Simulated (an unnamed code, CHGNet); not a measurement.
**Volume per atom of rhombohedral A7 Sb: levels of theory against measurement**

Reference value: 29.68 Å³/atom (measured, copied from a table, unchecked, extrapolated to 0 K and zero-point effects removed; as tabulated in Lejaeghere et al. (2013), arXiv:1204.2733).

```
level (code)         value (Å³/atom)  error (%)
-------------------  ---------------  ---------
CHGNet 0.3.0                   30.28       +2.0
LDA (unnamed code)                   29.13       -1.9
PBE (unnamed code)                   31.86       +7.3
PBE-D3(BJ) (unnamed code)            29.77       +0.3
HSE06 (unnamed code)                 31.14       +4.9
```

Once the reference is moved by up to 2.0 % (a margin picked here for doubts on the reference and the settings) and values within 0.3 % count as equal, the nearest can be PBE-D3(BJ) (+0.3 %), LDA (-1.9 %) or CHGNet 0.3.0 (+2.0 %). Farthest off among them: PBE (+7.3 %).

LDA: LDA has no dispersion term either, though it tends to give short spacings of layers, chains or molecules. PBE: for a layered or molecular solid the relaxed cell lies over 5 % above the published volume, where the minimum can be shallow. PBE, HSE06: the cell comes from a level without a dispersion term, which matters for the spacing of layers, chains or molecules. HSE06: exact exchange on metals is sensitive to the k mesh and can open a false gap. HSE06: the run warned that the count of filled bands differs between k points. Cutoffs and k meshes differ between the levels. The unnamed code's density-functional and Hartree–Fock values are scalar-relativistic unless marked +SOC, with PAW data made under PBE.

Machine-learned potentials (CHGNet 0.3.0) are trained on DFT data: a solid inside that data is no test of them. Here CHGNet 0.3.0 relaxed to a nearly simple cubic structure (hexagonal a = 4.409 Å, c = 10.79 Å, z = 0.245, where z = 0.25 is simple cubic), so most of the A7 distortion is lost and its close volume doesn't mean a right structure.

Differences are worked out from the printed values.

The unnamed code is a program for electronic structure.
